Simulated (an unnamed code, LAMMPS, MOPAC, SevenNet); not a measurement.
# Zone-centre TO phonon frequency of diamond-structure Si: levels of theory against measurement

Reference value: 525 cm⁻¹ (measured, low temperature, zero-point motion not removed; as tabulated in Tanner et al. (2021), arXiv:2110.11888).

Q: What do spline MEAM Si_1.meam.spline, PM7 semi-empirical Hartree-Fock (MOPAC), SevenNet-l3i5, PBE, Hartree–Fock give, and how far is each from the reference?

A: 
| level (code) | value (cm⁻¹) | cell (Å³/atom) | difference (%) |
|---|---|---|---|
| spline MEAM Si_1.meam.spline (LAMMPS) | 499 | 20.02 | -5.0 |
| PM7 semi-empirical Hartree-Fock (MOPAC) | 495 | 18.26 | -5.7 |
| SevenNet-l3i5 | 427 | 20.42 | -18.7 |
| PBE (unnamed code) | 503 | 20.46 | -4.2 |
| Hartree–Fock (unnamed code) | 570 | 20.86 | +8.6 |

Nearest to the reference as it stands is PBE (-4.2 %), with spline MEAM (-5.0 %) and PM7 (-5.7 %) too close behind for a firm order. Farthest off among them: SevenNet-l3i5 (-18.7 %).

The reference isn't brought to a static lattice, while the calculations are for one, so the differences are not the levels' errors alone.  PM7 semi-empirical Hartree-Fock (MOPAC): the method was fitted mainly to molecules. PM7 semi-empirical Hartree-Fock (MOPAC): the run uses a supercell at the zone centre in place of a k mesh. Each level is taken at its own relaxed cell. K meshes differ between the levels. The unnamed code's density-functional and Hartree–Fock values are scalar-relativistic unless marked +SOC, with PAW data made under PBE.

Empirical potentials (spline MEAM Si_1.meam.spline) are fitted to chosen data: where that held the value shown, agreement is built in, and what lay outside the fit can be far off. Machine-learned potentials (SevenNet-l3i5) are trained on DFT data, here mostly PBE, yet this one gives 427 cm⁻¹ where PBE itself gives 503 cm⁻¹: it makes the lattice too soft.

Differences are worked out from the printed values.

The unnamed code is an electronic-structure program.
